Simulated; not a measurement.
Input:

Input:
```yaml
crystal:
  lattice:
    - [6.5530893337, 0.0, 0.0]
    - [0.0, 6.5530893337, 0.0]
    - [0.0, 0.0, 6.5530893337]
  atoms:
    - { symbol: Pt, position: [0.0, 0.0, 0.0] }
    - { symbol: Pt, position: [0.5, 0.0, 0.5] }
    - { symbol: Pt, position: [0.5, 0.5, 0.0] }
    - { symbol: Pt, position: [0.0, 0.5, 0.5] }
    - { symbol: Sb, position: [0.3749406525, 0.3749406525, 0.3749406525] }
    - { symbol: Sb, position: [0.1250593475, 0.6250593475, 0.8749406525] }
    - { symbol: Sb, position: [0.8749406525, 0.1250593475, 0.6250593475] }
    - { symbol: Sb, position: [0.6250593475, 0.8749406525, 0.1250593475] }
    - { symbol: Sb, position: [0.6250593475, 0.6250593475, 0.6250593475] }
    - { symbol: Sb, position: [0.8749406525, 0.3749406525, 0.1250593475] }
    - { symbol: Sb, position: [0.1250593475, 0.8749406525, 0.3749406525] }
    - { symbol: Sb, position: [0.3749406525, 0.1250593475, 0.8749406525] }
kpoints:
  mp_grid: { grid: [6, 6, 6] }
hamiltonian:
  xc: pbe
  pseudopotentials: { kind: paw }
scf:
  occupations: { method: fermi_dirac, width: 0.1 }
phonons:
  method: dfpt
  response_accuracy: low
  eigenvectors: true
  rigid_motions: translations
```

Output (shortened):

```
Pseudopotential: Pt, paw, valence charge 18
Pseudopotential: Sb, paw, valence charge 15
Functional definition: PBE
Crystal: 12 atoms, lattice volume = 281.409 Å³
Basis set: ecut = 420 eV, 5449 PW (Γ), exchange–correlation on 96×96×96 points (8 copies of the dense FFT grid, shifted against one another)
Bands: 116, of which v1, the nominal top of the filled ones, is band 96 counted from 1 (95 counted from 0)
Symmetry: 24 space group operations
k-points: 112 of 216 (irreducible under 1 space group operation, time reversal used)
SCF iter   1: F=—  HF=-101973.597386 eV  |F-HF|=—  |Δ(HF+E_count)|=         —  Δρ=2.87e-3  dr2=3.06e-2  ethr=1.77e-3  ⟨swp⟩=6.1  Hψ=48204  notcnv=0  defer=197
preconditioner: auto → Kerker (q_TF=auto, 2.560 Å⁻¹)
SCF iter   2: F=—  HF=-101973.595867 eV  |F-HF|=—  |Δ(HF+E_count)|=   1.52e-3  Δρ=1.53e-3  dr2=7.75e-3  ethr=1.59e-5  ⟨swp⟩=2.0  Hψ=19353  notcnv=0  defer=257
SCF iter   3: F=—  HF=-101973.595694 eV  |F-HF|=—  |Δ(HF+E_count)|=   1.73e-4  Δρ=3.51e-4  dr2=4.99e-4  ethr=4.04e-6  ⟨swp⟩=2.0  Hψ=15149  notcnv=0  defer=257
SCF iter   4: F=—  HF=-101973.595672 eV  |F-HF|=—  |Δ(HF+E_count)|=   2.20e-5  Δρ=1.21e-4  dr2=5.19e-5  ethr=2.60e-7  ⟨swp⟩=2.2  Hψ=21287  notcnv=0  defer=257
SCF iter   5: F=—  HF=-101973.595678 eV  |F-HF|=—  |Δ(HF+E_count)|=   6.38e-6  Δρ=4.36e-5  dr2=6.97e-6  ethr=2.70e-8  ⟨swp⟩=2.9  Hψ=22624  notcnv=0  defer=257
SCF iter   6: F=—  HF=-101973.595543 eV  |F-HF|=—  |Δ(HF+E_count)|=   1.35e-4  Δρ=1.17e-5  dr2=6.54e-7  ethr=3.63e-9  ⟨swp⟩=2.0  Hψ=16738  notcnv=0  defer=257
SCF iter   7: F=—  HF=-101973.595543 eV  |F-HF|=—  |Δ(HF+E_count)|=   1.42e-7  Δρ=2.99e-6  dr2=3.24e-8  ethr=3.41e-10  ⟨swp⟩=2.0  Hψ=16744  notcnv=0  defer=257
SCF iter   8: F=—  HF=-101973.595543 eV  |F-HF|=—  |Δ(HF+E_count)|=   3.10e-9  Δρ=9.83e-7  dr2=3.24e-9  ethr=1.69e-11  ⟨swp⟩=2.0  Hψ=16736  notcnv=0  defer=257
SCF iter  11: F=-101973.595543 eV  HF=-101973.595543 eV  |F-HF|=0.00e0  |Δ(HF+E_count)|=    0.00e0  Δρ=1.93e-8  dr2=1.45e-12  ethr=1.00e-12  ⟨swp⟩=5.0  Hψ=49686  notcnv=0
SCF 1 converged in 11 iterations: F = -101973.595543 eV  dr2 = 1.45e-12
DFPT response loops at Γ: preconditioner auto → Kerker (q_TF=auto, 2.560 Å⁻¹) (partly filled bands, converged f_vac=0.000) …
the response loops of the zone centre start from zero, take more passes and end by a threshold …
SCF converged after 11 iterations
Free energy (F): -101973.595543 eV
Harris-Foulkes:  -101973.595543 eV  (|F-HF|=0.00e0)
Internal energy: -101973.528772 eV  (E = F + TS)
E sigma→0 (E₀):  -101973.562157 eV
Entropy (-TS):   -0.066771 eV (-5.564 meV/atom)
Fermi energy:    13.625215 eV
--- Per-component energies (eV) ---
  E_band       = -2143.311278
  E_kinetic    = 4209.977468
  E_local      = -20170.607838  (includes V_loc(G=0)·N_el)
  E_nonlocal   = 3700.426851
  E_hartree    = 8616.408467
  E_xc         = -2158.468236
  E_vxc        = -1987.062220  (∫ρ·V_xc dr)
  E_paw        = -74429.283025  (= ΣΔE_a)
  E_vpaw       = -5128.863367  (= ΣTr[D̂ρ^β])
  E_aug_tail   = 0.000783  (compensation charges beyond the density's cutoff)
  E_ewald      = -21741.983242
  E_smearing   = -0.066771  (= −TS)
  E_closure    = 0.000000  (closes the sum)
  Σ components = -101973.595543   (vs F -101973.595543, Δ=0.00e0)
  [band-id]    e_kinetic+e_local+e_nonlocal+2·e_hartree+e_vxc+e_vpaw+e_augmentation_tail = -2143.311390   (vs E_band -2143.311278, Δ=-1.12e-4)
--- Band table (eV; the first three rows and the last of 112) ---
  k-point 0: bands = ["-85.2117", "-85.2117", "-85.2117", "-85.2117", "-39.4718", "-39.4718", "-39.4718", "-39.4714", "-39.4714", "-39.4714", "-39.4714", "-39.4714", "-39.3445", "-39.3443", "-39.3443", "-39.3443", "-15.5370", "-15.5370", "-15.5370", …
  k-point 1: bands = ["-85.2117", "-85.2117", "-85.2117", "-85.2117", "-39.4718", "-39.4718", "-39.4718", "-39.4715", "-39.4714", "-39.4714", "-39.4714", "-39.4714", "-39.3445", "-39.3443", "-39.3443", "-39.3443", "-15.5369", "-15.5368", "-15.5363", …
  k-point 2: bands = ["-85.2117", "-85.2117", "-85.2117", "-85.2117", "-39.4718", "-39.4717", "-39.4717", "-39.4716", "-39.4715", "-39.4715", "-39.4714", "-39.4714", "-39.3444", "-39.3444", "-39.3443", "-39.3443", "-15.5366", "-15.5364", "-15.5343", …
  k-point 111: bands = ["-85.2117", "-85.2117", "-85.2117", "-85.2117", "-39.4717", "-39.4717", "-39.4717", "-39.4717", "-39.4714", "-39.4714", "-39.4714", "-39.4714", "-39.3444", "-39.3444", "-39.3444", "-39.3444", "-15.5323", "-15.5323", "-15.5323", …
--- Phonons (Γ-DFPT): 2 representative perturbations + reference, on 112 of 216 k-points (Σ response iterations 17) ---
  ASR residual: 4.153e-3 → 0.000e0 eV/Å²; symmetrization residual: 1.166e-3 eV/Å²
  ASR residual per site (eV/Å²): 1.04e-3 1.04e-3 1.04e-3 1.04e-3 4.15e-3 4.15e-3 4.15e-3 4.15e-3 4.15e-3 4.15e-3 4.15e-3 4.15e-3
  Γ frequencies (cm⁻¹): 0.00 0.00 0.00 70.68 70.85 70.85 70.85 83.13 83.13 107.63 107.63 107.63 122.20 125.71 125.71 125.71 127.16 127.16 136.74 136.74 136.74 165.29 165.29 165.29 170.51 170.51 170.51 172.56 174.62 174.62 176.21 176.21 176.21 185.39 185.39 185.39
  non-analytic LO–TO correction: not included (Born effective charges unavailable; polar crystals: no LO–TO splitting at Γ)
```

Cost: roughly 40 core-minutes on shared cores.

Space group Pa-3. Symmetry was held in the PBE relaxation. No spin polarisation was allowed. The measured gap is 0.11 eV (0 K or low temperature; as given in Y. Saeed, N. Singh, D. Parker et al., Journal of Applied Physics (2013), arXiv:1402.4256), which this level misses. As this level gives no gap, phonon frequencies hold no LO–TO term and depend on the k-mesh and smearing (Fermi–Dirac, 0.1 eV here). Spin–orbit coupling is left out wherever it is not named.

Potentials: the later of the program's two PAW sets.

The program is a plane-wave DFT code.
